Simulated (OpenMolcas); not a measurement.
# C2H4F2 (1,1-difluoroethane) at M06-HF/def2-SVPD

What is the energy change on altering one bond length of C2H4F2 (1,1-difluoroethane) at M06-HF/def2-SVPD? 

Program for the calculation: OpenMolcas 26.06.

**Experimental background.**

From NIST CCCBDB, for the gas: dipole moment 2.27 D.

How close the calculation comes is told below.

## 1. The molecule

The species is C2H4F2 (8 atoms), meant as a singlet with charge 0. As SMILES, `CC(F)F`. Geometry: relaxed at PBE0-D4/def2-TZVP.

Bond lengths: C1–C2 1.497 Å, C2–F3 1.361 Å, C2–F4 1.361 Å, C1–H5 1.091 Å, C1–H6 1.091 Å, C1–H7 1.090 Å, C2–H8 1.095 Å. Some angles: C1–C2–F3 110.3°, C1–C2–F4 110.3°, F3–C2–F4 107.0°, C1–C2–H8 114.0°, F3–C2–H8 107.5°, F4–C2–H8 107.5°, C2–C1–H5 109.4°, C2–C1–H6 109.9°, C2–C1–H7 109.9°, H5–C1–H6 109.3°.

## 2. Energy and gradient at M06-HF/def2-SVPD

File struct.xyz:

```xyz
8

C      0.003300     0.777600     0.023300
C     -0.052000    -0.718200    -0.008200
F      0.925500    -1.243400     0.779100
F      0.168200    -1.172100    -1.271900
H      0.981400     1.111900    -0.325400
H     -0.157200     1.132800     1.041800
H     -0.771000     1.190600    -0.624000
H     -1.006100    -1.136400     0.329500
```

File job.input:

```
&gateway
baslib
$CurrDir
coord
struct.xyz
basis
def2-SVPD
group
NoSym
&seward
&scf
ksdft
M06HF
prorbitals
0
&alaska
```

The basis set def2-SVPD is read from a file made from the Basis Set Exchange's data (not shown).

On the command line:

```
$ export MOLCAS_MEM=1860
$ pymolcas job.input > job.log
```

Log:

```text
--- Start Module: gateway ---
[...]
--- Stop Module: gateway /rc=_RC_ALL_IS_WELL_ ---
[...]
      Basis functions          118
[...]
--- Start Module: scf ---
[...]
       Convergence after  11 Iterations
[...]
::    Total KS-DFT energy                            -278.0238676651
[...]
      Total spin, S                                     0.0000000000
[...]
      Total electronic charge=   34.000000
      Total            charge=   -0.000000
[...]
      Dipole Moment (debye):
      Origin of the operator (angstrom)=    0.2913   -0.6491   -0.1326
                   X= -1.6662E+00               Y=  1.8312E+00               Z=  6.7933E-01           Total=  2.5673E+00
      Quadrupole Moment (debye*angstrom):
[...]
--- Stop Module: scf /rc=_RC_ALL_IS_WELL_ ---
[...]
--- Start Module: alaska ---
[...]
 *              Molecular gradients               *
 **************************************************
  Irreducible representation: a
 ------------------------------------------------------------------------------------------
                              X                       Y                       Z
 ------------------------------------------------------------------------------------------
  C1               -1.51141164472146E-03   -8.65400471899846E-03    1.92448747261875E-04
  C2                6.33721741668403E-03    7.27727340286943E-03   -2.02639107244640E-03
  F3               -1.58925971341617E-03   -3.45411359995218E-04    2.06579185526579E-04
  F4               -1.34804084704485E-03   -3.74571285606251E-04    8.07304662764352E-04
  H5               -3.65585296994375E-03    9.22889541648875E-04    1.38957557746866E-03
  H6                4.67014226352980E-04    6.77004446033358E-04   -3.88729760122608E-03
  H7                2.92051274220650E-03    4.33815428797057E-04    2.71934750301206E-03
  H8               -1.62017921008051E-03    6.30045452334471E-05    5.98432997648946E-04
[...]
--- Stop Module: alaska /rc=_RC_ALL_IS_WELL_ ---
[...]
```

Run time: 30 s. Hardware: 1 thread of Intel Xeon Platinum 8488C (Sapphire Rapids), shared host; peak memory 0.74 GiB.

## 3. The distorted shape

File struct.xyz:

```xyz
8

C     -0.485470     1.040211    -0.370366
C     -0.540770    -0.455589    -0.401866
F      0.925500    -1.243400     0.779100
F     -0.320570    -0.909489    -1.665566
H      0.492630     1.374511    -0.719066
H     -0.645970     1.395411     0.648134
H     -1.259770     1.453211    -1.017666
H     -1.494870    -0.873789    -0.064166
```

File job.inp:

```
&GATEWAY
BasLib=$CurrDir
Coord=struct.xyz
Basis=def2-SVPD
Group=NoSym
&SEWARD
&SCF
KSDFT=M06HF
PrOrbitals=0
&ALASKA
```

The basis set def2-SVPD is read from a file made from the Basis Set Exchange's data (not shown).

On the command line:

```
$ export MOLCAS_MEM=1860
$ pymolcas job.inp > job.log
```

Log:

```text
--- Start Module: gateway ---
[...]
--- Stop Module: gateway /rc=_RC_ALL_IS_WELL_ ---
[...]
      Basis functions          118
[...]
--- Start Module: scf ---
[...]
       Convergence after  13 Iterations
[...]
::    Total KS-DFT energy                            -277.9050876431
[...]
      Total spin, S                                     0.0000000000
[...]
      Total electronic charge=   34.000000
      Total            charge=   -0.000000
[...]
      Dipole Moment (debye):
      Origin of the operator (angstrom)=   -0.0568   -0.4621   -0.4130
                   X= -3.9465E+00               Y=  3.4546E+00               Z= -1.4693E+00           Total=  5.4468E+00
      Quadrupole Moment (debye*angstrom):
[...]
--- Stop Module: scf /rc=_RC_ALL_IS_WELL_ ---
[...]
--- Start Module: alaska ---
[...]
 *              Molecular gradients               *
 **************************************************
  Irreducible representation: a
 ------------------------------------------------------------------------------------------
                              X                       Y                       Z
 ------------------------------------------------------------------------------------------
  C1               -2.67790236943111E-02    1.27268507703349E-03   -1.87702938175398E-02
  C2               -2.59142031943279E-02    2.19259394398321E-02    1.68827666848994E-02
  F3                7.56216351397008E-02   -4.13942285019395E-02    6.05197419376715E-02
  F4               -8.85806621153945E-03   -4.18218167988194E-03   -4.61263550695197E-02
  H5               -2.75912266834055E-03   -2.42063243402146E-04    1.43762306704298E-03
  H6                9.24811705733664E-05    1.01198609109976E-03   -3.38916861015193E-03
  H7                6.34261896137112E-03    6.62722529770265E-03    5.41372871759060E-03
  H8               -1.77463195031864E-02    1.49806375196562E-02   -1.59680429098437E-02
[...]
--- Stop Module: alaska /rc=_RC_ALL_IS_WELL_ ---
[...]
```

Wall time 33 s (1 thread of Intel Xeon Platinum 8488C (Sapphire Rapids), shared host); peak memory 0.74 GiB.

## 4. Outcome

At M06-HF/def2-SVPD:

| quantity | value |
| --- | --- |
| first shape: total energy | -278.02387 Eh |
| first shape: dipole moment | 2.57 D |
| first shape: HOMO energy | -13.99 eV |
| first shape: LUMO energy | 1.16 eV |
| first shape: HOMO–LUMO gap | 15.14 eV |
| first shape: largest force on an atom | 0.507 eV/Å |
| distorted shape: total energy | -277.90509 Eh |
| distorted shape: dipole moment | 5.45 D |
| distorted shape: HOMO energy | -13.90 eV |
| distorted shape: LUMO energy | -0.27 eV |
| distorted shape: HOMO–LUMO gap | 13.63 eV |
| distorted shape: largest force on an atom | 5.416 eV/Å |
| energy change with the C2–F3 bond stretched from 1.361 to 2.041 Å | 3.232 eV |

**Reading.** With the C2–F3 bond stretched from 1.361 to 2.041 Å the energy rises by 3.23 eV (75 kcal/mol). The first shape isn't relaxed at this level, so the change isn't measured from a minimum. The largest force (first shape) is 0.51 eV/Å: the shape isn't a stationary point for this species at this level. The measured dipole moment is 2.27 D (NIST CCCBDB); the computed value is 0.30 D (13 %) too high. Mulliken charges (distorted shape) run from -0.53 on F3 to +0.42 on C2; in a basis this large or diffuse they mean little.
